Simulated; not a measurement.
Problem. LiTaO$_{3}$ in space group R3c (No. 161; Li on 6a, Ta on 6a, O on 18b) is relaxed with PBEsol (plane waves, PAW). What lattice parameters of the conventional cell result?

Solution. a = 5.139 Å, c = 13.766 Å.

Problem. Give the free coordinates with the occupied sites.

Solution. In one choice of origin and axes:

```json
[
 {"atom": "Li", "site": "6a", "symmetry": "3.", "x": "0.0000", "y": "0.0000", "z": "0.2821"},
 {"atom": "Ta", "site": "6a", "symmetry": "3.", "x": "0.0000", "y": "0.0000", "z": "0.4990"},
 {"atom": "O", "site": "18b", "symmetry": "1", "x": "0.0483", "y": "0.3438", "z": "0.0690"}
]
```

Problem. Is it a metal or does it have a gap at this level?

Solution. A gap of 3.79 eV, indirect.

Measured, for comparison: gap (eV) 3.93 [experimental column, as cited; temperature not stated; as given in arXiv:1204.4024] against 3.79 (3.67 with spin–orbit coupling); HSE06 5.37. The calculation is for a static lattice.

The PBEsol relaxation kept the symmetry of its start. No spin polarisation was allowed. Scalar-relativistic: spin–orbit coupling is off unless named, which matters more the heavier the elements.

Potentials: the earlier of the program's two PAW sets. The files were generated under PBE; for other functionals the program regenerates the frozen cores, and for LDA and PBEsol the local potential too.
